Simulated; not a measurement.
# BH₂+ (singlet): one geometry, many settings

What do other methods and options give for BH₂+ (singlet) at this geometry, and how long do they take?

The runs use an electronic-structure code, Gaussian basis; the settings change from run to run.

35 further runs of the same task are left out: 17 that didn't finish, 18 set aside as unsound or not needed.

**1. What is computed**

The geometry is a PBE0/def2-TZVP stationary point (not a proven minimum) of the parent state, kept for this charge and spin.

3 atoms, charge 1, spin multiplicity 1.

Atoms are counted from 1 here; the program's logs count them from 0.

Bond lengths: B1–H2 1.191 Å, B1–H3 1.191 Å. Angles: H2–B1–H3 129.4°.

**2. MP2 on UHF/6-31++G****

File in.yaml:

```yaml
crystal:
  periodic: [false, false, false]
  atoms:
    - {symbol: B, position_ang: [0.000000, -0.080006, 0.000000]}
    - {symbol: H, position_ang: [0.000000, 0.429067, -1.077008]}
    - {symbol: H, position_ang: [0.000000, 0.429067, 1.077008]}
basis:
  gaussian: {orbitals: "6-31++G**", point_charges: [{charge: -0.50, position_ang: [4.884, 0.555, 0.020]}]}
total_charge: 1
magnetization: {spin_polarized: true, initial_magnetization: 0}
correlation: {method: mp2, electrons: valence}
accuracy: high
output: {forces: true}
```

On the command line:

```console
$ dft run in.yaml --threads 1 --pin off --events-out ev --progress --plain --max-ram 2393MiB
```

Standard output:

```text
Functional definition: HF
  name "HF"
  cite "Fock, Z. Phys. 61, 126 (1930) doi:10.1007/BF01340294"
  parent pbe
  exchange = exact_x
  correlation = 0
568 factors; integrals over basis functions are off by at most 2.8e-9 eV
mean field evaluation 1: about -693.3438 eV, gradient 6.2e0 eV
mean field evaluation 2: about -693.3422 eV, gradient 6.2e0 eV
mean field evaluation 4: about -693.6755 eV, gradient 2.3e-1 eV
mean field evaluation 8: about -693.6763 eV, gradient 8.7e-5 eV
mean field -693.67626410 eV, -25.4921325152 hartree, gradient 4.2e-9 eV, S^2 0.000000; 0 other end points of the search recorded, 0 dependent functions left out
1 core orbitals not correlated: weight in the atoms' cores, before any rotation towards them, 1.000 or more for the frozen orbitals, at most 0.000 for the correlated occupied ones
reference -693.67626410 eV, -25.4921325152 hartree; 2, 2 occupied and 28, 28 virtual orbitals, 568 factors
second order -1.63112522 eV of doubles, -0.00000000 eV of singles
the calculation of the forces begins
Total energy: -695.30738933 eV, -25.5520752616 hartree
Atom 0 at     0.000000    -0.080006     0.000000 Å, force     0.332018     3.581448     0.001048 eV/Å
Atom 1 at     0.000000     0.429067    -1.077008 Å, force    -0.019395    -1.769714    -0.376608 eV/Å
Atom 2 at     0.000000     0.429067     1.077008 Å, force    -0.019410    -1.769567     0.376764 eV/Å
Dipole moment:     0.020319    -0.195084     0.000109 e Å
```

Wall time 0.24 s (1 thread of Arm Neoverse V2, shared host).

From the report: ⟨S²⟩ of the determinant 0.000 (pure singlet: 0.00).

**3. HF/cc-pVDZ**

File in.yaml:

```yaml
crystal:
  periodic: [false, false, false]
  atoms:
    - {symbol: B, position_ang: [0.000000, -0.080006, 0.000000]}
    - {symbol: H, position_ang: [0.000000, 0.429067, -1.077008]}
    - {symbol: H, position_ang: [0.000000, 0.429067, 1.077008]}
basis:
  gaussian: {orbitals: cc-pVDZ}
total_charge: 1
magnetization: {spin_polarized: false}
hamiltonian: {xc: hf}
output: {orbitals: {seedname: orbitals}}
```

The command is unchanged.

Standard output:

```text
Functional definition: HF
  name "HF"
  cite "Fock, Z. Phys. 61, 126 (1930) doi:10.1007/BF01340294"
  parent pbe
  exchange = exact_x
  correlation = 0
219 factors; integrals over basis functions are off by at most 1.2e-3 eV
mean field evaluation 1: about -691.8542 eV, gradient 8.4e0 eV
mean field evaluation 2: about -691.8537 eV, gradient 8.4e0 eV
mean field evaluation 4: about -692.1823 eV, gradient 3.2e-1 eV
mean field evaluation 8: about -692.1830 eV, gradient 2.0e-5 eV
mean field -692.18302853 eV, -25.4372571199 hartree, gradient 2.0e-5 eV, S^2 0.000000; 0 other end points of the search recorded, 0 dependent functions left out
reference -692.18302853 eV, -25.4372571199 hartree; 3, 3 occupied and 21, 21 virtual orbitals, 219 factors
Total energy: -692.18302853 eV, -25.4372571199 hartree
```

Run time: 0.06 s. Hardware: 1 thread of Arm Neoverse V2, shared host.

**4. CISDT/def2-TZVP**

File in.yaml:

```yaml
crystal:
  periodic: [false, false, false]
  atoms:
    - {symbol: B, position_ang: [0.000000, -0.080006, 0.000000]}
    - {symbol: H, position_ang: [0.000000, 0.429067, -1.077008]}
    - {symbol: H, position_ang: [0.000000, 0.429067, 1.077008]}
basis:
  gaussian: {orbitals: def2-TZVP, fitting: {mean_field: def2-universal-jkfit}}
total_charge: 1
correlation: {active_space: {ras: {orbitals: [2, 0, 40], electrons: 4, max_holes: 3, max_particles: 3}, fixed_orbitals: true}}
```

Same command.

Standard output:

```text
Functional definition: HF
  name "HF"
  cite "Fock, Z. Phys. 61, 126 (1930) doi:10.1007/BF01340294"
  parent pbe
  exchange = exact_x
  correlation = 0
111 factors; integrals over basis functions are off by at most 4.1e-1 eV
mean field evaluation 1: about -692.0235 eV, gradient 8.9e0 eV
mean field evaluation 2: about -692.3455 eV, gradient 2.2e0 eV
mean field evaluation 4: about -692.3735 eV, gradient 7.4e-2 eV
mean field -692.37354807 eV, -25.4442585840 hartree, gradient 1.7e-6 eV, S^2 0.000000; 0 other end points of the search recorded, 0 dependent functions left out
reference -692.37354807 eV, -25.4442585840 hartree; 3, 3 occupied and 40, 40 virtual orbitals, 111 factors
state -694.67194780 eV, -25.5287232159 hartree
Total energy: -694.67194780 eV, -25.5287232159 hartree
```

It took 0.54 s on 1 thread of Arm Neoverse V2, shared host.

From the report: 35,279 determinants.

**5. NEVPT2(2,3)/6-31++G****

File in.yaml:

```yaml
crystal:
  periodic: [false, false, false]
  atoms:
    - {symbol: B, position_ang: [0.000000, -0.080006, 0.000000]}
    - {symbol: H, position_ang: [0.000000, 0.429067, -1.077008]}
    - {symbol: H, position_ang: [0.000000, 0.429067, 1.077008]}
basis:
  gaussian: {orbitals: "6-31++G**"}
total_charge: 1
correlation: {method: sc_nevpt2, electrons: outside_noble_gas, active_space: {window: {electrons: 2, orbitals: 3}}}
output: {forces: true}
```

Same command.

Standard output, cut to the lines that bear on the results:

```text
Functional definition: HF
  name "HF"
  cite "Fock, Z. Phys. 61, 126 (1930) doi:10.1007/BF01340294"
  parent pbe
[...]
281 factors; integrals over basis functions are off by at most 1.1e-3 eV
[...]
mean field -692.21773452 eV, -25.4385325418 hartree, gradient 2.0e-6 eV, S^2 0.000000; 0 other end points of the search recorded, 0 dependent functions left out
reference -692.21773452 eV, -25.4385325418 hartree; 3, 3 occupied and 28, 28 virtual orbitals, 281 factors
state -692.83496606 eV, -25.4612153824 hartree
state -692.83496606 eV, -25.4612153824 hartree; corrected -693.91843538 eV, -25.5010321454 hartree
state -692.83460830 eV, -25.4612022350 hartree
state -692.83460830 eV, -25.4612022350 hartree; corrected -693.90716908 eV, -25.5006181164 hartree
state -692.83496606 eV, -25.4612153824 hartree; corrected -693.91843538 eV, -25.5010321454 hartree
[...]
WARN: the results are in doubt because the forces break the atoms' symmetry
Total energy: -693.91843538 eV, -25.5010321454 hartree
Atom 0 at     0.000000    -0.080006     0.000000 Å, force     0.000000     3.331434     0.270664 eV/Å
Atom 1 at     0.000000     0.429067    -1.077008 Å, force    -0.000000    -1.601749    -0.586022 eV/Å
Atom 2 at     0.000000     0.429067     1.077008 Å, force    -0.000000    -1.729685     0.315358 eV/Å
Dipole moment:     0.000000    -0.191768     0.002293 e Å
In doubt: the forces break the atoms' symmetry
```

Run time: 0.33 s. Hardware: 1 thread of Arm Neoverse V2, shared host.

From the report: 9 determinants; active occupations 1.97, 0.02, 0.01. Mind the lines of doubt at the end of the log.

**6. MRCISD+Q(relaxed)(2,2)/6-31G***

File in.yaml:

```yaml
crystal:
  periodic: [false, false, false]
  atoms:
    - {symbol: B, position_ang: [0.000000, -0.080006, 0.000000]}
    - {symbol: H, position_ang: [0.000000, 0.429067, -1.077008]}
    - {symbol: H, position_ang: [0.000000, 0.429067, 1.077008]}
basis:
  gaussian: {orbitals: "6-31G*"}
total_charge: 1
correlation: {method: fic_mrcisd_q_relaxed, electrons: outside_noble_gas, active_space: {window: {electrons: 2, orbitals: 2}}}
```

Launched as before.

Standard output, cut to the lines that bear on the results:

```text
Functional definition: HF
  name "HF"
  cite "Fock, Z. Phys. 61, 126 (1930) doi:10.1007/BF01340294"
  parent pbe
[...]
203 factors; integrals over basis functions are off by at most 6.5e-4 eV
[...]
mean field -692.14488466 eV, -25.4358553587 hartree, gradient 1.3e-6 eV, S^2 0.000000; 0 other end points of the search recorded, 0 dependent functions left out
reference -692.14488466 eV, -25.4358553587 hartree; 3, 3 occupied and 16, 16 virtual orbitals, 203 factors
state -692.59734577 eV, -25.4524829976 hartree
contracted CI cycle   1: correlation 0.00000000 eV, 0.0000000000 hartree, residual 8.84e0 eV
contracted CI cycle   2: correlation -1.27970987 eV, -0.0470284703 hartree, residual 1.85e0 eV
contracted CI cycle   3: correlation -1.33769574 eV, -0.0491594117 hartree, residual 6.38e-1 eV
contracted CI cycle   4: correlation -1.34614964 eV, -0.0494700870 hartree, residual 3.09e-1 eV
contracted CI cycle   5: correlation -1.34846544 eV, -0.0495551910 hartree, residual 1.58e-1 eV
contracted CI cycle   6: correlation -1.34910006 eV, -0.0495785129 hartree, residual 8.27e-2 eV
contracted CI cycle   7: correlation -1.34929244 eV, -0.0495855826 hartree, residual 4.51e-2 eV
contracted CI cycle   8: correlation -1.34934921 eV, -0.0495876690 hartree, residual 2.00e-2 eV
contracted CI cycle   9: correlation -1.34935809 eV, -0.0495879953 hartree, residual 8.24e-3 eV
contracted CI cycle  10: correlation -1.34935941 eV, -0.0495880435 hartree, residual 3.04e-3 eV
contracted CI cycle  11: correlation -1.34935957 eV, -0.0495880497 hartree, residual 1.12e-3 eV
contracted CI cycle  12: correlation -1.34935959 eV, -0.0495880504 hartree, residual 3.61e-4 eV
state -692.59734577 eV, -25.4524829976 hartree; corrected -693.98761675 eV, -25.5035745138 hartree
Total energy: -693.98761675 eV, -25.5035745138 hartree
```

Run time: 0.21 s. Hardware: 1 thread of Arm Neoverse V2, shared host.

From the report: 4 determinants; active occupations 1.98, 0.02.

**7. MP2 on RHF/pcseg-2**

File in.yaml:

```yaml
crystal:
  periodic: [false, false, false]
  atoms:
    - {symbol: B, position_ang: [0.000000, -0.080006, 0.000000]}
    - {symbol: H, position_ang: [0.000000, 0.429067, -1.077008]}
    - {symbol: H, position_ang: [0.000000, 0.429067, 1.077008]}
basis:
  gaussian: {orbitals: pcseg-2}
total_charge: 1
magnetization: {spin_polarized: false}
hamiltonian: {pseudopotentials: {relativity: scalar}}
correlation: {method: mp2, electrons: all}
```

The command is unchanged.

Standard output:

```text
Functional definition: HF
  name "HF"
  cite "Fock, Z. Phys. 61, 126 (1930) doi:10.1007/BF01340294"
  parent pbe
  exchange = exact_x
  correlation = 0
329 factors; integrals over basis functions are off by at most 1.2e-3 eV
mean field evaluation 1: about -692.1811 eV, gradient 9.1e0 eV
mean field evaluation 2: about -692.1769 eV, gradient 9.1e0 eV
mean field evaluation 4: about -692.5271 eV, gradient 3.6e-1 eV
mean field evaluation 8: about -692.5279 eV, gradient 1.8e-4 eV
mean field -692.52787369 eV, -25.4499299459 hartree, gradient 1.8e-6 eV, S^2 0.000000; 0 other end points of the search recorded, 0 dependent functions left out
reference -692.52787369 eV, -25.4499299459 hartree; 3, 3 occupied and 55, 55 virtual orbitals, 329 factors
second order -2.01106411 eV of doubles, -0.00000000 eV of singles
Total energy: -694.53893780 eV, -25.5238351888 hartree
Relativity: scalar
```

Run time: 0.12 s. Hardware: 1 thread of Arm Neoverse V2, shared host.

**8. CCSD on RHF/def2-SVPD**

in.yaml: that of step 7 with these lines changed.

```diff
@@ -7,6 +7,5 @@
 basis:
-  gaussian: {orbitals: pcseg-2}
+  gaussian: {orbitals: def2-SVPD}
 total_charge: 1
 magnetization: {spin_polarized: false}
-hamiltonian: {pseudopotentials: {relativity: scalar}}
-correlation: {method: mp2, electrons: all}
+correlation: {method: ccsd, electrons: valence}
```

The command is unchanged.

Standard output, cut to the lines that bear on the results:

```text
Functional definition: HF
  name "HF"
  cite "Fock, Z. Phys. 61, 126 (1930) doi:10.1007/BF01340294"
  parent pbe
[...]
359 factors; integrals over basis functions are off by at most 1.2e-3 eV
[...]
mean field -691.55619940 eV, -25.4142215745 hartree, gradient 2.2e-6 eV, S^2 0.000000; 0 other end points of the search recorded, 0 dependent functions left out
1 core orbitals not correlated: weight in the atoms' cores, before any rotation towards them, 1.000 or more for the frozen orbitals, at most 0.000 for the correlated occupied ones
reference -691.55619940 eV, -25.4142215745 hartree; 2, 2 occupied and 33, 33 virtual orbitals, 359 factors
second order -1.62008148 eV of doubles, -0.00000000 eV of singles
cycle   1  -1.97724507 eV  change   -3.6e-1 eV  update   4.2e-2
[...]
cycle   8  -2.12743493 eV  change    4.0e-6 eV  update   4.4e-6
Total energy: -693.68363433 eV, -25.4924033661 hartree
```

Wall time 0.15 s (1 thread of Arm Neoverse V2, shared host).

From the report: correlation -2.1274 eV; T1 0.009; largest double amplitude 0.06.

**9. MRCISD+Q(2,4)/6-31G**

in.yaml: that of step 8 with these lines changed.

```diff
@@ -7,5 +7,4 @@
 basis:
-  gaussian: {orbitals: def2-SVPD}
+  gaussian: {orbitals: 6-31G}
 total_charge: 1
-magnetization: {spin_polarized: false}
-correlation: {method: ccsd, electrons: valence}
+correlation: {method: fic_mrcisd_q, electrons: all, active_space: {window: {electrons: 2, orbitals: 4}}}
```

The command is unchanged.

Standard output, cut to the lines that bear on the results:

```text
Functional definition: HF
  name "HF"
  cite "Fock, Z. Phys. 61, 126 (1930) doi:10.1007/BF01340294"
  parent pbe
[...]
190 factors; integrals over basis functions are off by at most 2.7e-4 eV
[...]
mean field -691.87174924 eV, -25.4258178171 hartree, gradient 1.5e-6 eV, S^2 0.000000; 0 other end points of the search recorded, 0 dependent functions left out
reference -691.87174924 eV, -25.4258178171 hartree; 3, 3 occupied and 10, 10 virtual orbitals, 190 factors
state -692.45187235 eV, -25.4471369481 hartree
contracted CI cycle   1: correlation 0.00000000 eV, 0.0000000000 hartree, residual 6.99e0 eV
contracted CI cycle   2: correlation -0.81245555 eV, -0.0298571907 hartree, residual 1.75e0 eV
contracted CI cycle   3: correlation -0.85950931 eV, -0.0315863847 hartree, residual 6.49e-1 eV
contracted CI cycle   4: correlation -0.86737755 eV, -0.0318755370 hartree, residual 3.34e-1 eV
contracted CI cycle   5: correlation -0.87038808 eV, -0.0319861719 hartree, residual 2.04e-1 eV
contracted CI cycle   6: correlation -0.87101412 eV, -0.0320091786 hartree, residual 6.96e-2 eV
contracted CI cycle   7: correlation -0.87109309 eV, -0.0320120806 hartree, residual 2.70e-2 eV
contracted CI cycle   8: correlation -0.87110335 eV, -0.0320124575 hartree, residual 9.18e-3 eV
contracted CI cycle   9: correlation -0.87110452 eV, -0.0320125007 hartree, residual 2.89e-3 eV
contracted CI cycle  10: correlation -0.87110465 eV, -0.0320125054 hartree, residual 1.07e-3 eV
state -692.45187235 eV, -25.4471369481 hartree; corrected -693.34299775 eV, -25.4798852025 hartree
Total energy: -693.34299775 eV, -25.4798852025 hartree
```

It took 0.3 s on 1 thread of Arm Neoverse V2, shared host.

From the report: 10 determinants; active occupations 1.97, 0.02, 0.00, 0.00.

**10. MRCISD+Q(4,3)/cc-pVDZ**

in.yaml: that of step 9 with these lines changed.

```diff
@@ -7,4 +7,4 @@
 basis:
-  gaussian: {orbitals: 6-31G}
+  gaussian: {orbitals: cc-pVDZ}
 total_charge: 1
-correlation: {method: fic_mrcisd_q, electrons: all, active_space: {window: {electrons: 2, orbitals: 4}}}
+correlation: {method: fic_mrcisd_q, electrons: valence, active_space: {window: {electrons: 4, orbitals: 3}}}
```

Same command.

Standard output, cut to the lines that bear on the results:

```text
Functional definition: HF
  name "HF"
  cite "Fock, Z. Phys. 61, 126 (1930) doi:10.1007/BF01340294"
  parent pbe
[...]
219 factors; integrals over basis functions are off by at most 1.2e-3 eV
[...]
mean field -692.18302853 eV, -25.4372571199 hartree, gradient 1.9e-6 eV, S^2 0.000000; 0 other end points of the search recorded, 0 dependent functions left out
reference -692.18302853 eV, -25.4372571199 hartree; 3, 3 occupied and 21, 21 virtual orbitals, 219 factors
state -692.63106700 eV, -25.4537222301 hartree
contracted CI cycle   1: correlation 0.00000000 eV, 0.0000000000 hartree, residual 9.64e0 eV
contracted CI cycle   2: correlation -1.51503044 eV, -0.0556763418 hartree, residual 2.13e0 eV
contracted CI cycle   3: correlation -1.58778427 eV, -0.0583499957 hartree, residual 6.47e-1 eV
contracted CI cycle   4: correlation -1.59541984 eV, -0.0586305976 hartree, residual 2.07e-1 eV
contracted CI cycle   5: correlation -1.59615381 eV, -0.0586575708 hartree, residual 6.39e-2 eV
contracted CI cycle   6: correlation -1.59622438 eV, -0.0586601641 hartree, residual 2.44e-2 eV
contracted CI cycle   7: correlation -1.59623380 eV, -0.0586605101 hartree, residual 7.75e-3 eV
contracted CI cycle   8: correlation -1.59623471 eV, -0.0586605438 hartree, residual 2.41e-3 eV
contracted CI cycle   9: correlation -1.59623480 eV, -0.0586605469 hartree, residual 7.87e-4 eV
state -692.63106700 eV, -25.4537222301 hartree; corrected -694.28222748 eV, -25.5144012584 hartree
Total energy: -694.28222748 eV, -25.5144012584 hartree
```

Run time: 0.18 s. Hardware: 1 thread of Arm Neoverse V2, shared host.

From the report: 9 determinants; active occupations 2.00, 1.98, 0.02.

**11. The runs in one table**

 † marks a result that the program doubts.

| level | correlated | functions | energy (eV) | time |
| --- | --- | --- | --- | --- |
| MP2 on UHF/6-31++G** (beside a point charge) | valence | 31 | -695.3074 | 0.24 s |
| HF/cc-pVDZ |  | 24 | -692.1830 | 0.06 s |
| CISDT/def2-TZVP | outside noble gas | 43 | -694.6719 | 0.54 s |
| NEVPT2(2,3)/6-31++G** † | outside noble gas | 31 | -693.9184 | 0.33 s |
| MRCISD+Q(relaxed)(2,2)/6-31G* | outside noble gas | 19 | -693.9876 | 0.21 s |
| MP2 on RHF/pcseg-2 (relativity set) | all | 58 | -694.5389 | 0.12 s |
| CCSD on RHF/def2-SVPD | valence | 36 | -693.6836 | 0.15 s |
| MRCISD+Q(2,4)/6-31G | all | 13 | -693.3430 | 0.3 s |
| MRCISD+Q(4,3)/cc-pVDZ | valence | 24 | -694.2822 | 0.18 s |

**12. Summary of results**

| quantity | value |
| --- | --- |
| runs | 9 |
| quickest | HF/cc-pVDZ, 0.06 s |
| slowest | CISDT/def2-TZVP, 0.54 s |

**Reading.** Total energies in different bases, with other cores or another treatment of relativity can't be set against each other. CISDT/def2-TZVP took 9 times as long as HF/cc-pVDZ; the jobs differ in more than the method.
